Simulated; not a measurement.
# BH₄ (doublet): the correlation ladder at distance H1–H2 along a hydrogen transfer = 0.988 Å, cc-pVDZ

Aim: climb from Hartree-Fock through coupled cluster and multireference methods for BH₄ (doublet) at one geometry and basis, and see what each rung misses.

The runs use an electronic-structure code, Gaussian basis; cc-pVDZ, core rule «outside noble gas», up to 1 orbitals frozen.

The runs, in order: UHF; CCSD(T) on ROHF; CCSD(T) on UHF; BCCD(T) on ROHF; CISD; CCSDT(Q) on ROHF; CCSDT(Q) on UHF; CCSDTQ on ROHF; CCSDTQ on UHF; CASSCF and MRCISD+Q, 3 electrons in 3 orbitals; CASSCF and NEVPT2, 3 electrons in 3 orbitals; CASSCF and MRCISD+Q, 7 electrons in 8 orbitals; CASSCF and NEVPT2, 7 electrons in 8 orbitals; Full CI.

2 further runs of the same task are left out: 2 for a known fault of the program.

## Step 1: What is computed

The geometry derives from fragments relaxed apart (PBE0/def2-TZVP) and kept rigid, so it is no stationary point. A hydrogen atom is moved between rigid fragments.

5 atoms, charge 0, spin multiplicity 2.

Atoms are counted from 1 here; the program's logs count them from 0.

Bond lengths: B3–H4 1.191 Å, B3–H5 1.191 Å. Angles: H4–B3–H5 129.4°.

Geometry (Å):

| atom | x (Å) | y (Å) | z (Å) |
| --- | --- | --- | --- |
| H1 | -2.2803 | 0.0000 | 0.0000 |
| H2 | -1.2923 | 0.0000 | 0.0000 |
| B3 | 0.2007 | 0.0000 | 0.0000 |
| H4 | 0.7098 | 0.0000 | 1.0770 |
| H5 | 0.7098 | 0.0000 | -1.0770 |

In the tables R marks a restricted open-shell determinant and U an unrestricted one; 'valence' is the active space of 7 electrons in 8 orbitals; 'pair' is the active space of 3 electrons in 3 orbitals; energies count from the table's Hartree-Fock row.

## Step 2: UHF

in.yaml reads:

```yaml
crystal:
  periodic: [false, false, false]
  atoms:
    - {symbol: H, position_ang: [-2.280274, 0.000000, 0.000000]}
    - {symbol: H, position_ang: [-1.292274, 0.000000, 0.000000]}
    - {symbol: B, position_ang: [0.200726, 0.000000, 0.000000]}
    - {symbol: H, position_ang: [0.709799, 0.000000, 1.077008]}
    - {symbol: H, position_ang: [0.709799, 0.000000, -1.077008]}
basis:
  gaussian: {orbitals: cc-pVDZ}
magnetization: {spin_polarized: true, initial_magnetization: 1}
hamiltonian: {xc: hf}
output: {orbitals: {seedname: orbitals}}
```

On the command line:

```
> dft run in.yaml --threads 1 --pin off --events-out ev --progress --plain --max-ram 4096MiB --backend cpu
```

The log of the run:

```text
Functional definition: HF
  name "HF"
  cite "Fock, Z. Phys. 61, 126 (1930) doi:10.1007/BF01340294"
  parent pbe
  exchange = exact_x
  correlation = 0
303 factors; integrals over basis functions are off by at most 1.0e-3 eV
mean field evaluation 1: about -729.8501 eV, gradient 8.1e0 eV
mean field evaluation 2: about -729.8498 eV, gradient 8.1e0 eV
mean field evaluation 4: about -730.7015 eV, gradient 1.1e0 eV
mean field evaluation 8: about -730.7299 eV, gradient 2.2e-3 eV
mean field -730.72991933 eV, -26.8538292288 hartree, gradient 8.8e-6 eV, S^2 0.783959; 0 other end points of the search recorded, 0 dependent functions left out
reference -730.72991933 eV, -26.8538292288 hartree; 5, 4 occupied and 29, 30 virtual orbitals, 303 factors
Total energy: -730.72991933 eV, -26.8538292288 hartree
```

It took 0.13 s on 1 thread of AMD EPYC 7R13, shared host.

From the report: ⟨S²⟩ of the determinant 0.784 (pure doublet: 0.75).

## Step 3: CCSD(T) on ROHF

Changes to in.yaml since step 2:

```diff
@@ -10,4 +10,3 @@
   gaussian: {orbitals: cc-pVDZ}
-magnetization: {spin_polarized: true, initial_magnetization: 1}
-hamiltonian: {xc: hf}
-output: {orbitals: {seedname: orbitals}}
+magnetization: {spin_polarized: false, initial_magnetization: 1}
+correlation: {method: ccsd_t, electrons: outside_noble_gas}
```

The command is unchanged.

The log of the run, shortened:

```text
Functional definition: HF
  name "HF"
  cite "Fock, Z. Phys. 61, 126 (1930) doi:10.1007/BF01340294"
  parent pbe
[...]
303 factors; integrals over basis functions are off by at most 1.0e-3 eV
[...]
mean field -730.47351239 eV, -26.8444064477 hartree, gradient 9.6e-7 eV, S^2 0.750000; 1 other end points of the search recorded, 0 dependent functions left out
determinant -730.47351239 eV, -26.8444064477 hartree, with singles and doubles -734.24306793 eV, -26.9829350587 hartree
determinant -729.19061602 eV, -26.7972608756 hartree, with singles and doubles -733.12846968 eV, -26.9419743283 hartree
1 core orbitals not correlated: weight in the atoms' cores, before any rotation towards them, 1.000 or more for the frozen orbitals, at most 0.000 for the correlated occupied ones
reference -730.47351239 eV, -26.8444064477 hartree; 4, 3 occupied and 29, 30 virtual orbitals, 303 factors
second order -2.87703376 eV of doubles, -0.12747278 eV of singles
cycle   1  -3.76966280 eV  change   -1.1e-4 eV  update   2.2e-4
[...]
cycle   6  -3.76972695 eV  change   -4.1e-6 eV  update   9.0e-7
perturbative correction -0.06079708 eV, -0.0022342515 hartree
Total energy: -734.30403642 eV, -26.9851756093 hartree
```

It took 0.76 s on 1 thread of AMD EPYC 7R13, shared host.

From the report: correlation -3.8305 eV; T1 0.023; largest double amplitude 0.04.

## Step 4: CCSD(T) on UHF

Changes to in.yaml since step 3:

```diff
@@ -10,3 +10,3 @@
   gaussian: {orbitals: cc-pVDZ}
-magnetization: {spin_polarized: false, initial_magnetization: 1}
+magnetization: {spin_polarized: true, initial_magnetization: 1}
 correlation: {method: ccsd_t, electrons: outside_noble_gas}
```

Same command.

The log of the run, shortened:

```text
Functional definition: HF
  name "HF"
  cite "Fock, Z. Phys. 61, 126 (1930) doi:10.1007/BF01340294"
  parent pbe
[...]
303 factors; integrals over basis functions are off by at most 1.0e-3 eV
[...]
mean field -730.72991933 eV, -26.8538292288 hartree, gradient 2.7e-6 eV, S^2 0.783959; 2 other end points of the search recorded, 0 dependent functions left out
determinant -730.72991933 eV, -26.8538292288 hartree, with singles and doubles -734.24753918 eV, -26.9830993739 hartree
determinant -729.30373821 eV, -26.8014180393 hartree, with singles and doubles -733.13024714 eV, -26.9420396487 hartree
1 core orbitals not correlated: weight in the atoms' cores, before any rotation towards them, 1.000 or more for the frozen orbitals, at most 0.000 for the correlated occupied ones
reference -730.72991933 eV, -26.8538292288 hartree; 4, 3 occupied and 29, 30 virtual orbitals, 303 factors
second order -2.71845088 eV of doubles, -0.00000000 eV of singles
cycle   1  -3.51770164 eV  change   -8.2e-5 eV  update   2.4e-4
[...]
cycle   6  -3.51776909 eV  change   -4.6e-6 eV  update   8.9e-7
perturbative correction -0.05590668 eV, -0.0020545327 hartree
Total energy: -734.30359510 eV, -26.9851593912 hartree
```

Wall time 0.76 s (1 thread of AMD EPYC 7R13, shared host).

From the report: ⟨S²⟩ of the determinant 0.784 (pure doublet: 0.75); correlation -3.5737 eV; T1 0.015; largest double amplitude 0.04.

## Step 5: BCCD(T) on ROHF

Changes to in.yaml since step 4:

```diff
@@ -10,3 +10,3 @@
   gaussian: {orbitals: cc-pVDZ}
-magnetization: {spin_polarized: true, initial_magnetization: 1}
-correlation: {method: ccsd_t, electrons: outside_noble_gas}
+magnetization: {spin_polarized: false, initial_magnetization: 1}
+correlation: {method: bccd_t, electrons: outside_noble_gas}
```

Launched as before.

The log of the run, shortened:

```text
Functional definition: HF
  name "HF"
  cite "Fock, Z. Phys. 61, 126 (1930) doi:10.1007/BF01340294"
  parent pbe
[...]
303 factors; integrals over basis functions are off by at most 1.0e-3 eV
[...]
mean field -730.47351239 eV, -26.8444064477 hartree, gradient 9.6e-7 eV, S^2 0.750000; 1 other end points of the search recorded, 0 dependent functions left out
determinant -730.47351239 eV, -26.8444064477 hartree, with singles and doubles -734.24306793 eV, -26.9829350587 hartree
determinant -729.19061602 eV, -26.7972608756 hartree, with singles and doubles -733.12846968 eV, -26.9419743283 hartree
1 core orbitals not correlated: weight in the atoms' cores, before any rotation towards them, 1.000 or more for the frozen orbitals, at most 0.000 for the correlated occupied ones
reference -730.47351239 eV, -26.8444064477 hartree; 4, 3 occupied and 29, 30 virtual orbitals, 303 factors
second order -2.87703376 eV of doubles, -0.12747278 eV of singles
cycle   1  -3.77455222 eV  change   -5.0e-3 eV  update   3.7e-3
[...]
cycle   8  -3.77189718 eV  change   -4.9e-6 eV  update   3.3e-6
perturbative correction -0.05830940 eV, -0.0021428308 hartree
Total energy: -734.30371897 eV, -26.9851639433 hartree
```

Run time: 0.92 s. Hardware: 1 thread of AMD EPYC 7R13, shared host.

From the report: correlation -3.8302 eV; largest double amplitude 0.04.

## Step 6: CISD

Changes to in.yaml since step 5:

```diff
@@ -11,2 +11,2 @@
 magnetization: {spin_polarized: false, initial_magnetization: 1}
-correlation: {method: bccd_t, electrons: outside_noble_gas}
+correlation: {active_space: {ras: {orbitals: [3, 1, 29], electrons: 7, max_holes: 2, max_particles: 2}, fixed_orbitals: true}}
```

The command is unchanged.

The log of the run:

```text
Functional definition: HF
  name "HF"
  cite "Fock, Z. Phys. 61, 126 (1930) doi:10.1007/BF01340294"
  parent pbe
  exchange = exact_x
  correlation = 0
303 factors; integrals over basis functions are off by at most 1.0e-3 eV
mean field evaluation 1: about -729.8307 eV, gradient 9.5e0 eV
mean field evaluation 2: about -729.8304 eV, gradient 9.5e0 eV
mean field evaluation 4: about -730.4628 eV, gradient 7.7e-1 eV
mean field evaluation 8: about -730.4735 eV, gradient 4.4e-6 eV
mean field -730.47351239 eV, -26.8444064477 hartree, gradient 9.6e-7 eV, S^2 0.750000; 0 other end points of the search recorded, 0 dependent functions left out
reference -730.47351239 eV, -26.8444064477 hartree; 5, 4 occupied and 29, 30 virtual orbitals, 303 factors
state -734.09442432 eV, -26.9774725066 hartree
Total energy: -734.09442432 eV, -26.9774725066 hartree
```

Wall time 0.64 s (1 thread of AMD EPYC 7R13, shared host).

From the report: 6,194 determinants.

## Step 7: CCSDT(Q) on ROHF

Changes to in.yaml since step 6:

```diff
@@ -11,2 +11,2 @@
 magnetization: {spin_polarized: false, initial_magnetization: 1}
-correlation: {active_space: {ras: {orbitals: [3, 1, 29], electrons: 7, max_holes: 2, max_particles: 2}, fixed_orbitals: true}}
+correlation: {method: ccsdt_q, electrons: outside_noble_gas}
```

Same command.

The log of the run, shortened:

```text
Functional definition: HF
  name "HF"
  cite "Fock, Z. Phys. 61, 126 (1930) doi:10.1007/BF01340294"
  parent pbe
[...]
596 factors; integrals over basis functions are off by at most 2.5e-7 eV
[...]
mean field -730.47351433 eV, -26.8444065188 hartree, gradient 9.5e-7 eV, S^2 0.750000; 1 other end points of the search recorded, 0 dependent functions left out
determinant -730.47351433 eV, -26.8444065188 hartree, with singles and doubles -734.24305497 eV, -26.9829345823 hartree
determinant -729.19061845 eV, -26.7972609649 hartree, with singles and doubles -733.12845949 eV, -26.9419739541 hartree
1 core orbitals not correlated: weight in the atoms' cores, before any rotation towards them, 1.000 or more for the frozen orbitals, at most 0.000 for the correlated occupied ones
reference -730.47351433 eV, -26.8444065188 hartree; 4, 3 occupied and 29, 30 virtual orbitals, 596 factors
second order -2.87705185 eV of doubles, -0.12747272 eV of singles
cycle   1  -3.56569559 eV  change   -5.6e-1 eV  update   5.4e-2
[...]
cycle  13  -3.84522364 eV  change   -1.1e-7 eV  update   4.6e-7
perturbative correction -0.00161775 eV, -0.0000594514 hartree
Total energy: -734.32035573 eV, -26.9857753327 hartree
```

It took 5 s on 1 thread of AMD EPYC 7R13, shared host.

From the report: correlation -3.8468 eV; T1 0.023; largest double amplitude 0.05.

## Step 8: CCSDT(Q) on UHF

Changes to in.yaml since step 7:

```diff
@@ -10,3 +10,3 @@
   gaussian: {orbitals: cc-pVDZ}
-magnetization: {spin_polarized: false, initial_magnetization: 1}
+magnetization: {spin_polarized: true, initial_magnetization: 1}
 correlation: {method: ccsdt_q, electrons: outside_noble_gas}
```

Same command.

The log of the run, shortened:

```text
Functional definition: HF
  name "HF"
  cite "Fock, Z. Phys. 61, 126 (1930) doi:10.1007/BF01340294"
  parent pbe
[...]
596 factors; integrals over basis functions are off by at most 2.5e-7 eV
[...]
mean field -730.72992105 eV, -26.8538292920 hartree, gradient 2.7e-6 eV, S^2 0.783959; 2 other end points of the search recorded, 0 dependent functions left out
determinant -730.72992105 eV, -26.8538292920 hartree, with singles and doubles -734.24752629 eV, -26.9830989003 hartree
determinant -729.30374075 eV, -26.8014181326 hartree, with singles and doubles -733.13023706 eV, -26.9420392785 hartree
1 core orbitals not correlated: weight in the atoms' cores, before any rotation towards them, 1.000 or more for the frozen orbitals, at most 0.000 for the correlated occupied ones
reference -730.72992105 eV, -26.8538292920 hartree; 4, 3 occupied and 29, 30 virtual orbitals, 596 factors
second order -2.71846812 eV of doubles, -0.00000000 eV of singles
cycle   1  -3.27450125 eV  change   -5.6e-1 eV  update   5.7e-2
[...]
cycle  14  -3.58903978 eV  change    5.4e-7 eV  update   2.1e-7
perturbative correction -0.00151027 eV, -0.0000555013 hartree
Total energy: -734.32047110 eV, -26.9857795726 hartree
```

It took 4.6 s on 1 thread of AMD EPYC 7R13, shared host.

From the report: ⟨S²⟩ of the determinant 0.784 (pure doublet: 0.75); correlation -3.5906 eV; T1 0.015; largest double amplitude 0.05.

## Step 9: CCSDTQ on ROHF

Changes to in.yaml since step 8:

```diff
@@ -10,3 +10,3 @@
   gaussian: {orbitals: cc-pVDZ}
-magnetization: {spin_polarized: true, initial_magnetization: 1}
-correlation: {method: ccsdt_q, electrons: outside_noble_gas}
+magnetization: {spin_polarized: false, initial_magnetization: 1}
+correlation: {method: ccsdtq, electrons: outside_noble_gas}
```

On the command line:

```
> dft run in.yaml --threads 2 --pin off --events-out ev --progress --plain --max-ram 24576MiB --backend cuda --devices 0, --max-vram 18GiB
```

The log of the run, shortened:

```text
Functional definition: HF
  name "HF"
  cite "Fock, Z. Phys. 61, 126 (1930) doi:10.1007/BF01340294"
  parent pbe
[...]
596 factors; integrals over basis functions are off by at most 2.5e-7 eV
[...]
mean field -730.47351433 eV, -26.8444065188 hartree, gradient 9.5e-7 eV, S^2 0.750000; 1 other end points of the search recorded, 0 dependent functions left out
determinant -730.47351433 eV, -26.8444065188 hartree, with singles and doubles -734.24305434 eV, -26.9829345593 hartree
determinant -729.19061845 eV, -26.7972609649 hartree, with singles and doubles -733.12845870 eV, -26.9419739249 hartree
1 core orbitals not correlated: weight in the atoms' cores, before any rotation towards them, 1.000 or more for the frozen orbitals, at most 0.000 for the correlated occupied ones
reference -730.47351433 eV, -26.8444065188 hartree; 4, 3 occupied and 29, 30 virtual orbitals, 596 factors
second order -2.87705185 eV of doubles, -0.12747272 eV of singles
cycle   1  -3.56569682 eV  change   -5.6e-1 eV  update   5.4e-2
[...]
cycle  14  -3.84718799 eV  change    1.7e-7 eV  update   3.5e-7
Total energy: -734.32070232 eV, -26.9857880698 hartree
```

Run time: 8.5 s. Hardware: 1 × H100 (card shared with other runs) with 2 threads of AMD EPYC 7R13, shared host; peak host memory 0.81 GiB.

From the report: correlation -3.8472 eV; T1 0.023; largest double amplitude 0.05.

## Step 10: CCSDTQ on UHF

Changes to in.yaml since step 9:

```diff
@@ -10,3 +10,3 @@
   gaussian: {orbitals: cc-pVDZ}
-magnetization: {spin_polarized: false, initial_magnetization: 1}
+magnetization: {spin_polarized: true, initial_magnetization: 1}
 correlation: {method: ccsdtq, electrons: outside_noble_gas}
```

Launched as before.

The log of the run, shortened:

```text
Functional definition: HF
  name "HF"
  cite "Fock, Z. Phys. 61, 126 (1930) doi:10.1007/BF01340294"
  parent pbe
[...]
596 factors; integrals over basis functions are off by at most 2.5e-7 eV
[...]
mean field -730.72992105 eV, -26.8538292920 hartree, gradient 2.7e-6 eV, S^2 0.783959; 2 other end points of the search recorded, 0 dependent functions left out
determinant -730.72992105 eV, -26.8538292920 hartree, with singles and doubles -734.24752563 eV, -26.9830988762 hartree
determinant -729.30374075 eV, -26.8014181326 hartree, with singles and doubles -733.13023626 eV, -26.9420392490 hartree
1 core orbitals not correlated: weight in the atoms' cores, before any rotation towards them, 1.000 or more for the frozen orbitals, at most 0.000 for the correlated occupied ones
reference -730.72992105 eV, -26.8538292920 hartree; 4, 3 occupied and 29, 30 virtual orbitals, 596 factors
second order -2.71846812 eV of doubles, -0.00000000 eV of singles
cycle   1  -3.27450232 eV  change   -5.6e-1 eV  update   5.7e-2
[...]
cycle  15  -3.59087915 eV  change    4.6e-7 eV  update   1.9e-7
Total energy: -734.32080020 eV, -26.9857916668 hartree
```

Run time: 9.5 s. Hardware: 1 × H100 (card shared with other runs) with 2 threads of AMD EPYC 7R13, shared host; peak host memory 0.82 GiB.

From the report: ⟨S²⟩ of the determinant 0.784 (pure doublet: 0.75); correlation -3.5909 eV; T1 0.015; largest double amplitude 0.05.

## Step 11: CASSCF and MRCISD+Q, 3 electrons in 3 orbitals

Changes to in.yaml since step 10:

```diff
@@ -10,3 +10,3 @@
   gaussian: {orbitals: cc-pVDZ}
-magnetization: {spin_polarized: true, initial_magnetization: 1}
-correlation: {method: ccsdtq, electrons: outside_noble_gas}
+magnetization: {spin_polarized: false, initial_magnetization: 1}
+correlation: {method: fic_mrcisd_q, electrons: outside_noble_gas, active_space: {window: {electrons: 3, orbitals: 3}}}
```

On the command line:

```
> dft run in.yaml --threads 1 --pin off --events-out ev --progress --plain --max-ram 4096MiB --backend cpu
```

The log of the run, shortened:

```text
Functional definition: HF
  name "HF"
  cite "Fock, Z. Phys. 61, 126 (1930) doi:10.1007/BF01340294"
  parent pbe
[...]
303 factors; integrals over basis functions are off by at most 1.0e-3 eV
[...]
mean field -730.47351239 eV, -26.8444064477 hartree, gradient 9.6e-7 eV, S^2 0.750000; 0 other end points of the search recorded, 0 dependent functions left out
reference -730.47351239 eV, -26.8444064477 hartree; 5, 4 occupied and 29, 30 virtual orbitals, 303 factors
state -731.17937607 eV, -26.8703464592 hartree
contracted CI cycle   1: correlation 0.00000000 eV, 0.0000000000 hartree, residual 1.38e1 eV
contracted CI cycle   2: correlation -2.89921896 eV, -0.1065443317 hartree, residual 2.20e0 eV
contracted CI cycle   3: correlation -2.97501689 eV, -0.1093298543 hartree, residual 5.02e-1 eV
contracted CI cycle   4: correlation -2.97933528 eV, -0.1094885520 hartree, residual 1.37e-1 eV
contracted CI cycle   5: correlation -2.97965768 eV, -0.1095004000 hartree, residual 5.09e-2 eV
contracted CI cycle   6: correlation -2.97970426 eV, -0.1095021117 hartree, residual 1.76e-2 eV
contracted CI cycle   7: correlation -2.97970985 eV, -0.1095023173 hartree, residual 5.40e-3 eV
contracted CI cycle   8: correlation -2.97971034 eV, -0.1095023354 hartree, residual 1.63e-3 eV
contracted CI cycle   9: correlation -2.97971039 eV, -0.1095023371 hartree, residual 5.03e-4 eV
state -731.17937607 eV, -26.8703464592 hartree; corrected -734.32672716 eV, -26.9860094786 hartree
Total energy: -734.32672716 eV, -26.9860094786 hartree
```

Run time: 0.42 s. Hardware: 1 thread of AMD EPYC 7R13, shared host.

From the report: 9 determinants; active occupations 1.97, 1.00, 0.03.

## Step 12: CASSCF and NEVPT2, 3 electrons in 3 orbitals

Changes to in.yaml since step 11:

```diff
@@ -11,2 +11,2 @@
 magnetization: {spin_polarized: false, initial_magnetization: 1}
-correlation: {method: fic_mrcisd_q, electrons: outside_noble_gas, active_space: {window: {electrons: 3, orbitals: 3}}}
+correlation: {method: sc_nevpt2, electrons: outside_noble_gas, active_space: {window: {electrons: 3, orbitals: 3}}}
```

Launched as before.

The log of the run:

```text
Functional definition: HF
  name "HF"
  cite "Fock, Z. Phys. 61, 126 (1930) doi:10.1007/BF01340294"
  parent pbe
  exchange = exact_x
  correlation = 0
303 factors; integrals over basis functions are off by at most 1.0e-3 eV
mean field evaluation 1: about -729.8307 eV, gradient 9.5e0 eV
mean field evaluation 2: about -729.8304 eV, gradient 9.5e0 eV
mean field evaluation 4: about -730.4628 eV, gradient 7.7e-1 eV
mean field evaluation 8: about -730.4735 eV, gradient 4.4e-6 eV
mean field -730.47351239 eV, -26.8444064477 hartree, gradient 9.6e-7 eV, S^2 0.750000; 0 other end points of the search recorded, 0 dependent functions left out
reference -730.47351239 eV, -26.8444064477 hartree; 5, 4 occupied and 29, 30 virtual orbitals, 303 factors
state -731.17937607 eV, -26.8703464592 hartree
state -731.17937607 eV, -26.8703464592 hartree; corrected -733.55301459 eV, -26.9575760660 hartree
Total energy: -733.55301459 eV, -26.9575760660 hartree
```

It took 0.24 s on 1 thread of AMD EPYC 7R13, shared host.

From the report: 9 determinants; active occupations 1.97, 1.00, 0.03.

(Part 1 of 2 ends here.)
